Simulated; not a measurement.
# 1,4-dioxane (C₄H₈O₂): one species, many methods

Aim: compute 1,4-dioxane (C₄H₈O₂) with functionals from several rungs and with coupled cluster, and see how far each lands from CCSD(T) at the basis-set limit for the atomisation energy.

Method: functionals in def2-TZVPP, the program's frozen cores in correlated methods; program: unnamed code, Gaussian basis.

The runs, in order: LDA (SPW92), PBE-D4, revPBE-D4, BLYP-D4, r2SCAN-D4, B97M-V, PBE0-D4, B3LYP-D4, r2SCANh-D4, r2SCAN0-D4, HSE06-D4, BHLYP-D4, CAM-B3LYP-D4, LC-ωPBE, ωB97X-V, ωB97M-V, B2PLYP, PBE-QIDH; CCSD(T)/def2-SVP; CCSD(T)/def2-TZVPP; MP2/def2-QZVPP; extrapolation to the limit; RPA on PBE.

**1. The relaxed structure**

An earlier PBE0-D4 in a triple-zeta def2 set relaxation fixed the geometry.

SMILES `C1COCCO1`, 14 atoms, charge 0, spin multiplicity 1.

Atoms are counted from 1 here; the program's logs count them from 0.

Bond lengths: C1–C2 1.509 Å, C1–O6 1.415 Å, C1–H7 1.099 Å, C1–H8 1.093 Å, C2–O3 1.415 Å, C2–H9 1.099 Å, C2–H10 1.093 Å, O3–C4 1.415 Å, C4–C5 1.509 Å, C4–H11 1.093 Å, C4–H12 1.099 Å, C5–O6 1.415 Å, C5–H13 1.099 Å, C5–H14 1.093 Å. Angles: C2–C1–O6 111.8°, C2–C1–H7 109.6°, C2–C1–H8 110.1°, O6–C1–H7 110.1°, O6–C1–H8 107.4°, H7–C1–H8 107.8°, C1–C2–O3 111.8°, C1–C2–H9 109.6°, C1–C2–H10 110.1°, O3–C2–H9 110.1°, O3–C2–H10 107.3°, H9–C2–H10 107.8°, C2–O3–C4 113.2°, O3–C4–C5 111.8°, O3–C4–H11 107.4°, O3–C4–H12 110.1°, C5–C4–H11 110.1°, C5–C4–H12 109.6° and more.

Coordinates:

```xyz
14

C    -0.7561    0.4276    1.0447
C     0.7444    0.2743    1.1020
O     1.1979   -0.7692    0.2603
C     0.3603   -0.9865   -0.8596
C    -0.3524    0.2763   -1.2789
O    -1.1999    0.7649   -0.2562
H    -1.2345   -0.5040    1.3783
H    -1.0777    1.2278    1.7166
H     1.2226    1.2229    0.8202
H     1.0584    0.0312    2.1206
H     0.9927   -1.3490   -1.6743
H    -0.3783   -1.7686   -0.6339
H     0.3864    1.0413   -1.5561
H    -0.9770    0.0818   -2.1548
```

**2. LDA**

This LDA is Slater exchange with PW92 correlation.

The input, in.yaml:

```yaml
crystal:
  periodic: [false, false, false]
  atoms:
    - {symbol: C, position_ang: [-0.756084, 0.427606, 1.044716]}
    - {symbol: C, position_ang: [0.744420, 0.274273, 1.102028]}
    - {symbol: O, position_ang: [1.197861, -0.769242, 0.260318]}
    - {symbol: C, position_ang: [0.360263, -0.986522, -0.859601]}
    - {symbol: C, position_ang: [-0.352357, 0.276275, -1.278918]}
    - {symbol: O, position_ang: [-1.199871, 0.764858, -0.256187]}
    - {symbol: H, position_ang: [-1.234511, -0.503957, 1.378265]}
    - {symbol: H, position_ang: [-1.077663, 1.227828, 1.716556]}
    - {symbol: H, position_ang: [1.222625, 1.222872, 0.820177]}
    - {symbol: H, position_ang: [1.058369, 0.031235, 2.120605]}
    - {symbol: H, position_ang: [0.992733, -1.348960, -1.674313]}
    - {symbol: H, position_ang: [-0.378276, -1.768575, -0.633943]}
    - {symbol: H, position_ang: [0.386409, 1.041350, -1.556145]}
    - {symbol: H, position_ang: [-0.977019, 0.081759, -2.154756]}
basis:
  gaussian: {orbitals: def2-TZVPP}
hamiltonian: {xc: lda}
output: {orbitals: {seedname: orbitals}}
```

Run with:

```bash
> dft run in.yaml --threads 2 --pin off --events-out ev --progress --plain --max-ram 22528MiB --backend cuda --devices 0, --max-vram 18GiB
```

The runs that follow: PBE-D4 (GGA); revPBE-D4 (GGA); BLYP-D4 (GGA); r2SCAN-D4 (meta-GGA); B97M-V (meta-GGA); PBE0-D4 (hybrid); B3LYP-D4 (hybrid); r2SCANh-D4 (hybrid); r2SCAN0-D4 (hybrid); HSE06-D4 (hybrid); BHLYP-D4 (hybrid); CAM-B3LYP-D4 (range-separated); LC-ωPBE (range-separated); ωB97X-V (range-separated); ωB97M-V (range-separated); B2PLYP (double hybrid); PBE-QIDH (double hybrid); CCSD(T) in def2-SVP; CCSD(T) in def2-TZVPP; MP2 in def2-QZVPP; RPA on PBE orbitals.

Q: Predict the results of all the runs planned. Wanted: atomisation energy, CCSD(T)/CBS; farthest beyond LDA; mean size of error, GGA; mean size of error, meta-GGA; mean size of error, hybrid; mean size of error, range-separated; mean size of error, double hybrid; gap, smallest and largest; T1 diagnostic.

**Answer**, as computed:

| quantity | value |
| --- | --- |
| atomisation energy, CCSD(T)/CBS | 5643.0 kJ/mol |
| functionals within 28.2 kJ/mol (0.5 %) | revPBE-D4, BLYP-D4, r2SCAN-D4, B97M-V, B3LYP-D4, r2SCANh-D4, LC-ωPBE, ωB97X-V, ωB97M-V, PBE-QIDH |
| farthest beyond LDA | BHLYP-D4 (-191.9 kJ/mol) |
| mean size of error, GGA | 56.9 kJ/mol |
| mean size of error, meta-GGA | 11.0 kJ/mol |
| mean size of error, hybrid | 63.2 kJ/mol |
| mean size of error, range-separated | 22.3 kJ/mol |
| mean size of error, double hybrid | 37.9 kJ/mol |
| gap, smallest and largest | 6.00 eV (BLYP-D4), 13.29 eV (LC-ωPBE) |
| T1 diagnostic | 0.0108 |
| triples share of the correlation energy | 3.8 % |

What this shows: LDA overbinds by 923.9 kJ/mol (16 %). PBE-D4 misses by +158.0 kJ/mol. Double hybrids carry the basis error of their MP2 part in triple zeta, and no dispersion term here, so their miss is partly the set-up's. The rungs meta-GGA, range-separated miss on average by less than the doubt on the reference (28.2 kJ/mol), so they tie. Misses under about 28.2 kJ/mol are within the doubt on the reference itself, which lacks core-valence correlation, relativity and higher excitations. Hartree-Fock recovers 72 % of the binding; the rest is correlation. CCSD(T) in def2-SVP is off by -251.8 kJ/mol, so the small basis spoils what the method gains. The gap grows from 6.0 to 13.3 eV across the functionals, mostly with the share of exact exchange. Against the measured enthalpy of formation, CCSD(T)/CBS is off by +33.7 kJ/mol and PBE-D4 by -124.3 kJ/mol. Left out at every level are anharmonicity, which would lower the calculated values a little, and the spin-orbit lowering of the C, O atoms, which would raise them a little; core-valence correlation, missing in the reference, would lower it.

**Sources of the measured values.**

From CRC Handbook of Chemistry and Physics, for the gas of C4H8O2 at 298.15 K: enthalpy of formation -315.3 kJ/mol.

Cost: 23 of the runs behind this (inputs of 14 atoms) took 1.8 to 77 s of wall time each (median 2.6 s), on one NVIDIA H100 GPU, with 2 threads of AMD EPYC 7R13. For example: CAM-B3LYP-D4/def2-TZVPP single point, 1.8 s; BLYP-D4/def2-TZVPP single point, 2 s; LC-wPBE/def2-TZVPP single point, 2.3 s; r2SCAN-D4/def2-TZVPP single point, 2.7 s; wB97X-V/def2-TZVPP single point, 3.6 s; PBE0-D4/def2-TZVP vibrational analysis, 77 s. This isn't a like-for-like benchmark. The hosts and some GPUs were shared with other jobs. The program was a development build.
